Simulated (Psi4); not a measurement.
# NO (nitric oxide) at U-r2SCAN/def2-TZVPPD

What is the energy change on altering one bond length of NO (nitric oxide) at U-r2SCAN/def2-TZVPPD? 

Program for the calculation: Psi4 1.11.

4 further runs of the same task are left out: 4 that didn't finish.

**The experiment to reproduce.**

From NIST CCCBDB, for the gas: dipole moment 0.15 D.

The runs below are set against these values where they give the same quantity.

**1. The structure to begin with**

The species is NO (2 atoms), meant as a doublet with charge 0. As SMILES, `[N]=O`. Geometry: relaxed at PBE0-D4/def2-TZVP.

Bond lengths: N1–O2 1.140 Å.

**2. The energy at U-r2SCAN/def2-TZVPPD**

The input, run.py:

```python
import psi4

psi4.set_memory('2200 MB')
psi4.set_num_threads(1)
psi4.core.set_output_file('psi4.out', False)

mol = psi4.geometry("""
0 2
N     -0.483620     0.177030    -0.243990
O      0.483620    -0.177030     0.243990
symmetry c1
no_reorient
no_com
""")

options = {'basis': 'def2-TZVPPD', 'reference': 'uks', 'puream': True, 'e_convergence': 1e-09, 'd_convergence': 1e-08, 'scf_type': 'pk', 'dft_radial_points': 99, 'dft_spherical_points': 590, 'maxiter': 100}
psi4.set_options(options)

e_tot = psi4.energy("r2scan", molecule=mol)
print(f'r2scan energy: {e_tot:.10f} Eh')
for k, v in sorted(psi4.core.scalar_variables().items()):
    print(f'{k:45s} {v:18.10f}')
```

Started as:

```sh
$ python run.py
```

psi4.out:

```text
[...]
  Running in c1 symmetry.
[...]
  Nuclear repulsion =   26.000310596404553
[...]
  Multiplicity = 2
[...]
  Nalpha       = 8
  Nbeta        = 7
[...]
    Number of basis functions: 77
[...]
   @UKS iter   1:  -129.84750234288200   -2.92140e-01   4.02900e-03 DIIS/ADIIS
[...]
   @UKS iter  11:  -129.88240117675599   -4.64411e-11   8.24151e-09 DIIS
[...]
   @S^2 Observed:                7.539088495E-01
[...]
    Orbital Energies [Eh]
    ---------------------
    Alpha Occupied:
       1A    -19.093052     2A    -14.296861     3A     -1.217825
       4A     -0.654732     5A     -0.504154     6A     -0.487689
       7A     -0.452577     8A     -0.178024
    Alpha Virtual:
       9A     -0.141713    10A      0.071098    11A      0.091741
      12A      0.101597    13A      0.102611    14A      0.169876
      15A      0.300171    16A      0.301730    17A      0.346675
      18A      0.349084    19A      0.358016    20A      0.380704
      21A      0.447892    22A      0.450408    23A      0.450918
      24A      0.505187    25A      0.507443    26A      0.511769
[...]
  @UKS Final Energy:  -129.88240117675599
   => Energetics <=
    Nuclear Repulsion Energy =             26.0003105964045531
    One-Electron Energy =                -228.4176138312668343
    Two-Electron Energy =                  87.8491852087556424
    DFT Exchange-Correlation Energy =     -15.3142831506493451
    Empirical Dispersion Energy =           0.0000000000000000
    VV10 Nonlocal Energy =                  0.0000000000000000
    Total Energy =                       -129.8824011767559909
[...]
 Multipole Moments:
 ------------------------------------------------------------------------------------
     Multipole            Electronic (a.u.)      Nuclear  (a.u.)        Total (a.u.)
 ------------------------------------------------------------------------------------
 L = 1.  Multiply by 2.5417464519 to convert [e a0] to [Debye]
 Dipole X            :         -0.8522737            0.9139093            0.0616356
 Dipole Y            :          0.3119764           -0.3345382           -0.0225618
 Dipole Z            :         -0.4299786            0.4610743            0.0310956
 Magnitude           :                                                    0.0726287
[...]
```

Standard output:

```text
r2scan energy: -129.8824011768 Eh
CURRENT ENERGY                                   -129.8824011768
CURRENT REFERENCE ENERGY                         -129.8824011768
DD SOLVATION ENERGY                                 0.0000000000
DFT FUNCTIONAL TOTAL ENERGY                      -129.8824011768
DFT TOTAL ENERGY                                 -129.8824011768
DFT VV10 ENERGY                                     0.0000000000
DFT XC ENERGY                                     -15.3142831506
GRID ELECTRONS ALPHA                                7.9999999995
GRID ELECTRONS BETA                                 7.0000000005
GRID ELECTRONS TOTAL                               15.0000000000
NUCLEAR REPULSION ENERGY                           26.0003105964
ONE-ELECTRON ENERGY                              -228.4176138313
PCM POLARIZATION ENERGY                             0.0000000000
PE ENERGY                                           0.0000000000
SCF ITERATION ENERGY                             -129.8824011768
SCF ITERATIONS                                     11.0000000000
SCF TOTAL ENERGY                                 -129.8824011768
TWO-ELECTRON ENERGY                                87.8491852088
XC GRID RADIAL POINTS                              99.0000000000
XC GRID SPHERICAL POINTS                          590.0000000000
XC GRID TOTAL POINTS                           115277.0000000000
```

It took 27 s on 1 thread of Intel Xeon at 2.50GHz (Skylake/Cascade Lake), shared host; peak memory 0.87 GiB.

**3. The distorted shape, same level**

The input, calc.inp:

```
memory 2200 MB

molecule geom {
  0 2
  N     -1.257450     0.460292    -0.634393
  O      0.483620    -0.177030     0.243990
  units angstrom
  symmetry c1
}

set reference uks
set puream true
set e_convergence 1e-09
set d_convergence 1e-08
set scf_type pk
set dft_radial_points 99
set dft_spherical_points 590
set maxiter 100

result, w = energy('r2scan/def2-TZVPPD', return_wfn=True)
print_variables()
```

Started as:

```sh
$ psi4 -i calc.inp -o calc.out -n 1
```

calc.out:

```text
[...]
  Running in c1 symmetry.
[...]
  Nuclear repulsion =   14.444302054149071
[...]
  Multiplicity = 2
[...]
  Nalpha       = 8
  Nbeta        = 7
[...]
    Number of basis functions: 77
[...]
   @UKS iter   1:  -129.02707008525383   -2.35871e-01   1.37806e-02 DIIS/ADIIS
[...]
   @UKS iter  32:  -129.66512342287970   -1.36424e-12   1.30481e-09 DIIS
[...]
   @S^2 Observed:                2.228237927E+00
[...]
    Orbital Energies [Eh]
    ---------------------
    Alpha Occupied:
       1A    -19.030922     2A    -14.330516     3A     -0.844317
       4A     -0.777408     5A     -0.365794     6A     -0.360270
       7A     -0.359026     8A     -0.274821
    Alpha Virtual:
       9A     -0.190723    10A     -0.174782    11A      0.068317
      12A      0.114124    13A      0.119665    14A      0.129687
      15A      0.159044    16A      0.299031    17A      0.299801
      18A      0.317421    19A      0.317814    20A      0.352736
      21A      0.375313    22A      0.382544    23A      0.455308
      24A      0.462137    25A      0.494143    26A      0.516470
[...]
  @UKS Final Energy:  -129.66512342287970
   => Energetics <=
    Nuclear Repulsion Energy =             14.4443020541490714
    One-Electron Energy =                -205.9790704633531675
    Two-Electron Energy =                  77.0353235747141980
    DFT Exchange-Correlation Energy =     -15.1656785883898042
    Empirical Dispersion Energy =           0.0000000000000000
    VV10 Nonlocal Energy =                  0.0000000000000000
    Total Energy =                       -129.6651234228797023
[...]
 Multipole Moments:
 ------------------------------------------------------------------------------------
     Multipole            Electronic (a.u.)      Nuclear  (a.u.)        Total (a.u.)
 ------------------------------------------------------------------------------------
 L = 1.  Multiply by 2.5417464519 to convert [e a0] to [Debye]
 Dipole X            :         -0.0000000           -0.0000000           -0.0000000
 Dipole Y            :         -0.0000000            0.0000000           -0.0000000
 Dipole Z            :         -0.3442323            0.0077790           -0.3364534
 Magnitude           :                                                    0.3364534
[...]
```

Run time: 51 s. Hardware: 1 thread of Intel Xeon at 2.50GHz (Skylake/Cascade Lake), shared host; peak memory 0.85 GiB.

**4. Outcome**

Level: U-r2SCAN/def2-TZVPPD.

| quantity | value |
| --- | --- |
| first shape: total energy | -129.88240 Eh |
| first shape: dipole moment | 0.18 D |
| first shape: HOMO energy (highest over α and β) | -4.84 eV |
| first shape: LUMO energy (lowest over α and β) | -3.86 eV |
| first shape: ⟨S²⟩ | 0.754 |
| distorted shape: total energy | -129.66512 Eh |
| distorted shape: dipole moment | 0.86 D |
| distorted shape: HOMO energy (highest over α and β) | -7.48 eV |
| distorted shape: LUMO energy (lowest over α and β) | -5.19 eV |
| distorted shape: ⟨S²⟩ | 2.228 |
| energy change with the N1–O2 bond stretched from 1.140 to 2.052 Å | 5.912 eV |

With the N1–O2 bond stretched from 1.140 to 2.052 Å the energy rises by 5.91 eV (570 kJ/mol). The first shape isn't relaxed at this level, so the change isn't measured from a minimum. The measured dipole moment is 0.15 D (NIST CCCBDB); the computed value is 0.03 D (23 %) too high. ⟨S²⟩ (distorted shape) is 2.23 where a pure doublet has 0.75: the reference is spin-contaminated.
